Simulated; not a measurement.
In the unnamed program at the PBE level (PAW), Bi in the A7 (α-As type) structure (R-3m) relaxes to a = 4.582 Å, c = 12.166 Å.

Electronic character: no gap, with almost no states at the Fermi level (zero-gap or semimetallic).

An equation-of-state fit gives a bulk modulus of 25.9 GPa. The relaxed-ion elastic constants in GPa are C11 = 62.6, C12 = 25.2, C13 = 19.7, C14 = -4.5, C33 = 27.9, C44 = 7.3. The elastic constants imply a Debye temperature near 107 K.

Measured, for comparison: V (Å³/atom) 35.13 [static lattice; 0 K; as given in K. Lejaeghere, V. Van Speybroeck, G. Van Oost et al., Critical reviews in solid state and materials sciences (2013), arXiv:1204.2733] against 36.87; B₀ (GPa) 32.1 [static lattice; 0 K; as given in K. Lejaeghere, V. Van Speybroeck, G. Van Oost et al., Critical reviews in solid state and materials sciences (2013), arXiv:1204.2733] against 25.9; C11 (GPa) 69.3 [0 K or low temperature; 4 K; as given in B. Arnaud, S. Lebègue, G. Raffy, Physical review. B. (2016), arXiv:1602.08959] against 62.6. The calculation is for a static lattice.

The cell was relaxed with PBE under the symmetry of its start. As this level gives no gap, shear constants depend on the k-mesh and smearing (Fermi–Dirac, 0.1 eV here). Axis ratios of metals converge slowly with the k-mesh, so a and c are less sure than the volume. Scalar-relativistic: spin–orbit coupling is off unless named, which matters more the heavier the elements.

Potentials: the later of the program's two PAW sets.
